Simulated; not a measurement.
Property card for Ni

Ni:
```cif
data_Ni
_chemical_formula_sum 'Ni1'
_space_group_name_H-M_alt 'P 1'
_space_group_IT_number 1
_cell_length_a 2.44883
_cell_length_b 2.44883
_cell_length_c 2.44883
_cell_angle_alpha 60.000
_cell_angle_beta 60.000
_cell_angle_gamma 60.000
loop_
_space_group_symop_operation_xyz
  'x, y, z'
loop_
_atom_site_label
_atom_site_type_symbol
_atom_site_fract_x
_atom_site_fract_y
_atom_site_fract_z
_atom_site_occupancy
Ni1 Ni 0.00000 0.00000 0.00000 1
```
The run is spin-polarised; directions of the spins, atom by atom: ↑.

Space group Fm-3m (No. 225), fcc (Cu type); conventional cell a = b = c = 3.463 Å, α = β = γ = 90.00°.

Method: the unnamed program at the PBEsol level (PAW). The cell and atoms are relaxed at this level. Other levels are named where they apply.

**Cell and energy**

```yaml
volume_per_atom: 10.38 Å³
density: 9.39 g/cm³
```

**Electronic structure**

```yaml
electronic_character: metallic (no gap)
Density of states at the Fermi level: 1.6 states/eV per atom (mean over ±0.08 eV)
```

**Magnetism**

```yaml
magnetic_order: ferromagnetic
net_moment: 0.63 μB per atom
```

**Mechanics**

```yaml
Bulk modulus (Birch–Murnaghan fit): 231 GPa
Pressure derivative B′: 4.8
Elastic constants (relaxed ions, GPa): C11 = 319, C12 = 186, C44 = 152
mechanical_stability: stable (all eigenvalues of C positive)
hill_bulk_and_shear_moduli: 230 and 109 GPa
Young's modulus: 282 GPa
Poisson's ratio: 0.30
debye_temperature_from_the_elastic_constants: 519 K
```

Measured values beside these (the calculation is for a static lattice, so differences also hold thermal and zero-point effects unless the basis says static lattice):

| quantity | measured | PBEsol | basis and source |
|---|---|---|---|
| a (Å) | 3.508 | 3.463 | static lattice; 0 K; static lattice: zero-point anharmonic expansion removed; as given in Daniel Mejia-Rodriguez, S. B. Trickey, Physical review. B. (2018), arXiv:1807.09216 |
| B₀ (GPa) | 192 | 231 | static lattice; 0 K; 0 K value with the zero-point phonon effect removed; as given in Daniel Mejia-Rodriguez, S. B. Trickey, Physical review. B. (2018), arXiv:1807.09216 |
| C11 (GPa) | 261 | 319 | 0 K or low temperature; 0 K; low-temperature values given for 0 K; zero-point effects included; as given in Changle Li, Song Lu, Levente Vitos, Scripta Materialia (2021), arXiv:2102.01972 |
| C12 (GPa) | 151 | 186 | 0 K or low temperature; 0 K; low-temperature values given for 0 K; zero-point effects included; as given in Changle Li, Song Lu, Levente Vitos, Scripta Materialia (2021), arXiv:2102.01972 |
| C44 (GPa) | 132 | 152 | 0 K or low temperature; 0 K; low-temperature values given for 0 K; zero-point effects included; as given in Changle Li, Song Lu, Levente Vitos, Scripta Materialia (2021), arXiv:2102.01972 |

The cell was relaxed with PBEsol under the symmetry of its start. The final state is ferromagnetic, chosen from 3 collinear starts compared on coarse meshes (ties went to the first, and starts can fall back to one state), not a proven ground state. Textbook magnetic order: ferromagnetic. As this level gives no gap, shear constants depend on the k-mesh and smearing (Fermi–Dirac, 0.1 eV here). On the denser mesh and wider smearing of the elastic run this cell carries a stress of 0.3 GPa.

Potentials: the later of the program's two PAW sets.
